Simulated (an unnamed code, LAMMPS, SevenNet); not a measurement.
**Ladder of methods for the surface energy (computed: mean of the (100), (110) and (111) faces) of bcc V**

Reference value: 2.6 J/m² (measured, 0 K, average face, approximate extrapolation to 0 K; as tabulated in Mehl and Papaconstantopoulos (1996), arXiv:mtrl-th/9602003).

| level (code) | value (J/m²) | difference (%) |
|---|---|---|
| Morse jacobson2022 (LAMMPS) | 5.82 | +124 |
| SevenNet-0 | 2.88 | +10.8 |
| LDA (unnamed code) | 2.92 | +12.3 |
| PBE (unnamed code) | 2.52 | -3.1 |
| PBEsol (unnamed code) | 2.81 | +8.1 |
| r²SCAN (unnamed code) | 2.74 | +5.4 |

Leaving aside Morse jacobson2022 (doubt noted below): Once the reference is moved by up to 6.7 % (a margin picked here for doubts on the reference and the settings, and for temperature and zero-point motion) and values within 1.7 % count as equal, the nearest can be PBE (-3.1 %), r²SCAN (+5.4 %) or PBEsol (+8.1 %). Within 30 %: SevenNet-0, LDA, PBE, PBEsol, r²SCAN.

Computed faces are unreconstructed. Morse jacobson2022: pair potentials favour close packing, so symmetry can be all that holds this lattice. Each level is taken at its own relaxed cell. The unnamed code's density-functional and Hartree–Fock values are scalar-relativistic unless marked +SOC, with PAW data made under PBE.

Empirical potentials (Morse jacobson2022) are fitted to chosen data: where that held the value shown, agreement is built in, and what lay outside the fit can be far off. Machine-learned potentials (SevenNet-0) are trained on DFT data: a solid inside that data is no test of them.

Differences are worked out from the printed values.

The unnamed code is an electronic-structure program.
